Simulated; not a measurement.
# C3H6O: rigid torsion scan

Wanted for C3H6O: a rigid torsion scan.

All numbers are computed with an electronic-structure code through its Python package. Level of theory: Hartree-Fock/6-31G*.

**What is known from experiment.**

Propylene oxide is a strained C–C–O ring with a methyl group on one carbon, which makes the molecule a chiral asymmetric top with a hindered threefold rotor.

The overall shape is fixed by the rotational constants, given here in Watson's A-reduction. For the main isotopologue in its first excited torsional state, v₂₄ = 1, millimetre and submillimetre spectra of the vapour at room temperature give A = 18014.52121 ± 0.00033, B = 6670.114709 ± 0.000091 and C = 5944.996211 ± 0.000098 MHz with the ERHAM program [2]. An XIAM fit shifts B up and C down by about 0.7 MHz each [2], far more than the fit errors.

With the ring CH₂ group deuterated (CH₃CHCD₂O), millimetre-wave spectra of the racemic gas give ground-state values of A = 15916.94408 ± 0.00033, B = 6246.89029 ± 0.00057 and C = 5545.60017 ± 0.00058 MHz from an XIAM fit [1]. Both sets include vibrational averaging, which typically lowers such constants by up to about 1 % from those of the equilibrium structure.

The methyl group turns against a barrier V₃ derived from torsional splittings. For the main isotopologue, earlier work quoted in the papers gives 895 ± 5 cm⁻¹ [1] and, for the ground state, 892.71 ± 0.58 cm⁻¹ [1, 2]. The first excited torsional state gives 894.508 ± 0.026 cm⁻¹ in an XIAM fit with the reduced rotational constant F₀ fixed [2], and 898.661 ± 0.089 cm⁻¹ in a quoted analysis [1]. The deuterated species gives 882.8 ± 1.7 cm⁻¹ with that constant fitted, which directly affects V₃ [1]. Since the Born–Oppenheimer potential is the same for both isotopologues, the lower value must reflect the effective model or vibrational averaging, not a different electronic barrier.

The polar ring gives dipole components of 0.95, 1.67 and 0.56 D along the principal axes a, b and c, quoted from earlier work [2].

Sources

[1] "The Millimeter-Wave Spectrum of Doubly Deuterated Propylene Oxide CH$_3$CHCD$_2$O" (2021, arXiv:2104.08151)
[2] "Deciphering the Rotational Spectrum of the First Excited Torsional State of Propylene Oxide" (2021, arXiv:2105.10248)

This is context; the session makes no direct comparison.

### 1 The system

Bond lengths: C1–C2 1.487 Å, C2–C3 1.505 Å, C2–O4 1.432 Å, C3–O4 1.436 Å, C1–H5 1.095 Å, C1–H6 1.094 Å, C1–H7 1.094 Å, C2–H8 1.081 Å, C3–H9 1.083 Å, C3–H10 1.083 Å. Angles (14 of 19 angles, heavy atoms first): C1–C2–C3 121.3°, C1–C2–O4 114.5°, C3–C2–O4 58.5°, C2–C3–O4 58.2°, C2–O4–C3 63.3°, C1–C2–H8 113.7°, C3–C2–H8 119.3°, O4–C2–H8 118.2°, C2–C1–H5 112.1°, C2–C1–H6 110.2°, C2–C1–H7 110.1°, C2–C3–H9 119.1°, C2–C3–H10 118.4°, O4–C3–H9 117.5°.

The script holds or builds the structure itself.

### 2 The code

torsion_c3h6o.py reads:

```python
"""Energy of C3H6O as one group turns about a bond."""

import dft as az
from ase import Atoms

atoms = Atoms(["C", "C", "C", "O", "H", "H", "H", "H", "H", "H"], positions=[
    [-1.181, -0.0643, 0.3714],
    [0.0458, 0.4756, -0.2716],
    [1.3303, -0.3078, -0.2866],
    [1.1119, 0.7701, 0.6372],
    [-0.9477, -0.7416, 1.1996],
    [-1.7929, 0.7541, 0.7629],
    [-1.7775, -0.6158, -0.3617],
    [-0.1552, 1.1791, -1.0677],
    [1.3378, -1.3141, 0.1125],
    [2.0284, -0.1352, -1.0959],
])

# start the scan from a relaxed geometry
first = (
    az.Crystal.molecule_from_ase(atoms).calculation()
    .basis(gaussian="6-31G*")
    .functional("HF")
    .relax(force_tolerance=0.02, max_steps=80)
)
atoms.positions = first.run().report["positions_ang"]

start = atoms.get_dihedral(2, 1, 0, 4)
energies = {}
for turn in range(0, 121, 20):
    turned = atoms.copy()
    turned.set_dihedral(2, 1, 0, 4, start + turn, indices=[0, 4, 5, 6])
    model = az.Crystal.molecule_from_ase(turned).calculation()
    model = model.basis(gaussian="6-31G*")
    model = model.functional("HF")
    energies[round((start + turn) % 360)] = model.run().report["free_energy_ev"]
floor = min(energies.values())
print("dihedral C2-C1-C0-H4 (deg)   E - E(min) (kJ/mol)")
for angle, e in sorted(energies.items()):
    print(f"{angle:8d} {96.485332 * (e - floor):14.3f}  " + "#" * int(30 * (e - floor) / max(max(energies.values()) - floor, 1e-9)))
```

### 3 What the engine is handed

The engine receives this input (first run):

```yaml
crystal:
  periodic: [false, false, false]
  atoms:
    - { symbol: C, position_ang: [-1.181, -0.0643, 0.3714] }
    - { symbol: C, position_ang: [0.0458, 0.4756, -0.2716] }
    - { symbol: C, position_ang: [1.3303, -0.3078, -0.2866] }
    - { symbol: O, position_ang: [1.1119, 0.7701, 0.6372] }
    - { symbol: H, position_ang: [-0.9477, -0.7416, 1.1996] }
    - { symbol: H, position_ang: [-1.7929, 0.7541, 0.7629] }
    - { symbol: H, position_ang: [-1.7775, -0.6158, -0.3617] }
    - { symbol: H, position_ang: [-0.1552, 1.1791, -1.0677] }
    - { symbol: H, position_ang: [1.3378, -1.3141, 0.1125] }
    - { symbol: H, position_ang: [2.0284, -0.1352, -1.0959] }
basis:
  gaussian:
    orbitals: "6-31G*"
hamiltonian:
  xc: hf
relax:
  f_tol: 0.02
  max_steps: 80
```

### 4 The run

Run with:

```bash
python torsion_c3h6o.py
```

Log:

```text
dihedral C2-C1-C0-H4 (deg)   E - E(min) (kJ/mol)
      25          0.000
      45          2.918  #######
      65          8.766  ######################
      85         11.704  ##############################
     105          8.751  ######################
     125          2.931  #######
     145          0.060
```

Run time: 13 s. Hardware: 1 thread of Arm Neoverse V1, shared host; peak memory 0.2 GiB.

Lines on the test bed's own set-up are left out of the output.

### 5 How the relaxation of run 0 went

The steps of the relaxation:

```csv
step,energy from step 1 (eV),largest force component (eV/Å)
1,0.0000,2.0748
2,-0.1232,0.8119
3,-0.1392,0.1346
4,-0.1400,0.0344
5,-0.1402,0.0314
6,-0.1399,0.0776
7,-0.1403,0.0066
```

Step 1 is the start. Step 6 was tried and not accepted.

Before: Bond lengths: C1–C2 1.487 Å, C2–C3 1.505 Å, C2–O4 1.432 Å, C3–O4 1.436 Å, C1–H5 1.095 Å, C1–H6 1.094 Å, C1–H7 1.094 Å, C2–H8 1.081 Å, C3–H9 1.083 Å, C3–H10 1.083 Å. Angles (14 of 19 angles, heavy atoms first): C1–C2–C3 121.3°, C1–C2–O4 114.5°, C3–C2–O4 58.5°, C2–C3–O4 58.2°, C2–O4–C3 63.3°, C1–C2–H8 113.7°, C3–C2–H8 119.3°, O4–C2–H8 118.2°, C2–C1–H5 112.1°, C2–C1–H6 110.2°, C2–C1–H7 110.1°, C2–C3–H9 119.1°, C2–C3–H10 118.4°, O4–C3–H9 117.5°.

After: Bond lengths: C1–C2 1.505 Å, C2–C3 1.453 Å, C2–O4 1.404 Å, C3–O4 1.405 Å, C1–H5 1.084 Å, C1–H6 1.085 Å, C1–H7 1.086 Å, C2–H8 1.079 Å, C3–H9 1.077 Å, C3–H10 1.077 Å. Angles (14 of 19 angles, heavy atoms first): C1–C2–C3 122.6°, C1–C2–O4 116.5°, C3–C2–O4 58.9°, C2–C3–O4 58.8°, C2–O4–C3 62.3°, C1–C2–H8 115.3°, C3–C2–H8 117.4°, O4–C2–H8 113.4°, C2–C1–H5 110.6°, C2–C1–H6 110.4°, C2–C1–H7 110.6°, C2–C3–H9 119.8°, C2–C3–H10 120.3°, O4–C3–H9 115.1°.

Run 0 is this relaxation; the runs after it count from 1.

### 6 What each run gave

The 7 runs, in the order started:

| run | turn (°) | energy from run 1 (eV) | SCF cycles | CPU time (s) |
| --- | --- | --- | --- | --- |
| 1 | 0 | 0.0000 | 11 | 0.52 |
| 2 | 20 | 0.0302 | 11 | 0.53 |
| 3 | 40 | 0.0909 | 11 | 0.52 |
| 4 | 60 | 0.1213 | 11 | 0.52 |
| 5 | 80 | 0.0907 | 11 | 0.53 |
| 6 | 100 | 0.0304 | 11 | 0.53 |
| 7 | 120 | 0.0006 | 11 | 0.52 |

### 7 Summary of results

| quantity | value |
| --- | --- |
| runs compared | 7 |
| range of energy | 0.121 eV |
| lowest point, turn (°) | 0 |

In words: The lowest point lies at a turn of 0°, the highest 0.121 eV (11.7 kJ/mol) above it at 60°. The grid can miss the true lowest and highest points, and the rest of the molecule is held rigid. Run 0: After 5 moves the largest shift is 0.086 Å, of atom 9 (H). The scan is rigid and the energies are electronic, in a modest basis. With rigid groups the curve can differ much from the relaxed path, the start wasn't checked as a minimum of this torsion, and equivalent turns needn't return to the same energy.
